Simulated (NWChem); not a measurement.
# CO (carbon monoxide) at B3LYP/def2-SVPD

What is the vertical ionisation energy of CO (carbon monoxide) at B3LYP/def2-SVPD? 

The calculation is run with NWChem 7.3.0.

3 further runs of the same task are left out: 3 set aside as unsound or not needed.

**Experimental background.**

From NIST CCCBDB, for the gas: vertical ionisation energy 14.01 eV.

The results are compared with them further down.

## (1) The structure to begin with

The species is CO (2 atoms), meant as a singlet with charge 0. SMILES: `[C-]#[O+]`. The shape is that of a PBE0-D4/def2-TZVP optimisation.

Bond lengths: C1–O2 1.123 Å.

## (2) A single-point energy at B3LYP/def2-SVPD

The input, co.nw:

```
start co
title "CO energy"
memory total 2200 mb

geometry units angstrom noautosym nocenter noautoz
  C      0.479900    -0.155100     0.247200
  O     -0.479900     0.155100    -0.247200
end

basis spherical bse
  * library def2-SVPD
end

dft
  xc b3lyp
  grid fine
  convergence energy 1e-08
  iterations 100
  mulliken
  print low
end

task dft
```

The run is started by

```sh
$ nwchem co.nw > co.out
```

The program printed:

```text
[...]
 d= 0,ls=0.0,diis     1   -113.1827916022 -1.36D+02  2.38D-02  4.09D-01     0.2
[...]
 d= 0,ls=0.0,diis     7   -113.2322323866 -3.44D-09  3.42D-07  6.16D-10     0.8
         Total DFT energy =     -113.232232386565
      One electron energy =     -198.244343092894
           Coulomb energy =       76.271049971811
    Exchange-Corr. energy =      -13.870724196537
 Nuclear repulsion energy =       22.611784931054
[...]
      Total Density - Mulliken Population Analysis
     ---------------------------------------------
    Atom       Charge   Shell Charges
 -----------   ------   -------------------------------------------------------
    1 C    6     5.89   1.99  1.15  0.57  0.17  1.63  0.31  0.07  0.00
    2 O    8     8.11   1.99  1.14  0.62  0.01  2.83  1.38  0.08  0.02  0.04
[...]
```

Wall time 1.4 s (1 thread of Intel Xeon Platinum 8488C (Sapphire Rapids), shared host); peak memory 0.11 GiB.

## (3) The doublet cation

The input, co.xyz:

```xyz
2

C      0.479900    -0.155100     0.247200
O     -0.479900     0.155100    -0.247200
```

The input, co.nw:

```
start co
memory 2200 mb
charge 1

geometry units angstrom noautosym nocenter noautoz
  load format xyz co.xyz
end

basis spherical bse
  * library def2-SVPD
end

dft
  xc b3lyp
  mult 2
  grid fine
  convergence energy 1e-08
  iterations 100
  mulliken
  noprint "final vectors analysis"
end

task dft energy
```

The run is started by

```sh
$ nwchem co.nw > co.out
```

The program printed:

```text
[...]
          Wavefunction type:  spin polarized.
          No. of atoms     :     2
          No. of electrons :    13
[...]
          Charge           :     1
          Spin multiplicity:     2
[...]
          AO basis - number of functions:    43
[...]
              XC Information
              --------------
                         B3LYP Method XC Potential
                     Hartree-Fock (Exact) Exchange  0.200
                        Slater Exchange Functional  0.800 local
                    Becke 1988 Exchange Functional  0.720 non-local
              Lee-Yang-Parr Correlation Functional  0.810
                  VWN I RPA Correlation Functional  0.190 local
[...]
 d= 0,ls=0.0,diis     1   -112.3457105781 -1.35D+02  3.35D-02  9.12D-01     0.2
[...]
 d= 0,ls=0.0,diis    12   -112.7117648604 -5.22D-10  1.87D-07  3.31D-11     1.9
[...]
         Total DFT energy =     -112.711764860446
      One electron energy =     -192.531225062266
           Coulomb energy =       70.715604445159
    Exchange-Corr. energy =      -13.507929174392
 Nuclear repulsion energy =       22.611784931054
[...]
      Total Density - Mulliken Population Analysis
     ---------------------------------------------
    Atom       Charge   Shell Charges
 -----------   ------   -------------------------------------------------------
    1 C    6     5.18   1.99  1.05  0.21 -0.01  1.67  0.22  0.06 -0.01
    2 O    8     7.82   1.99  1.19  0.60  0.00  2.72  1.20  0.04  0.03  0.04
[...]
      <S2> =      0.7663 (Exact =     0.7500)
[...]
```

Wall time 2.5 s (1 thread of Intel Xeon Platinum 8488C (Sapphire Rapids), shared host); peak memory 0.1 GiB.

## (4) Outcome

Level: B3LYP/def2-SVPD.

| quantity | value |
| --- | --- |
| singlet CO: total energy | -113.23223 Eh |
| doublet cation: total energy | -112.71176 Eh |
| doublet cation: ⟨S²⟩ | 0.766 |
| vertical ionisation energy (to the doublet cation) | 14.163 eV |

What this shows: The vertical ionisation energy comes to 14.16 eV (327 kcal/mol). The measured vertical value is 14.01 eV (NIST CCCBDB): this level is 0.15 eV (1.1 %) too high.
